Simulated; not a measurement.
Lattice thermal conductivity (direction average) of GaP in the zinc blende structure from a three-phonon Boltzmann calculation with natural isotopes, PBE density-functional theory (plane waves, PAW); third-order constants from a 54-atom supercell out to 5.0 Å, harmonic mesh 6×6×6, k mesh 6×6×6, scattering mesh 17×17×17. Dynamical quadrupoles are not included, which affects long acoustic waves in this non-centrosymmetric crystal.

| T (K) | κ (W/m/K) |
|---|---|
| 200 | ? |
| 250 | 139 |
| 300 | 115 |
| 400 | 86.0 |
| 500 | 69.2 |
| 600 | 58.0 |
| 800 | 43.9 |
| 1000 | 35.4 |

Fit a power law y = A x^b to κ (y) against T (x) over the rows shown, predict the withheld row, and say how far to trust it.

With u = ln x and v = ln y, the means are 6.203 and 4.254, Σ(u−ū)(v−v̄) = -1.501 and Σ(u−ū)² = 1.525, so the slope is -0.984 and the intercept 10.36. The largest residual of the fit is 1.3. At x = 200 it predicts 171; the computed value is 177, so the extrapolation misses by -5.5 (-3.1 %). The form of the fit is imposed, not derived, and one withheld row is a single test of it.

Computed at 300 K against measurement: lattice thermal conductivity 115 computed, 100 measured W/(m K) (+15 %; Cormac Toher, Corey Oses, Jose J. Plata et al., Physical Review Materials (2017), arXiv:1611.05714).  

The result is for a perfect infinite crystal and omits four-phonon processes.

No phase change or melting is allowed for: the numbers belong to this structure as given.

The program is a code for electronic structure.
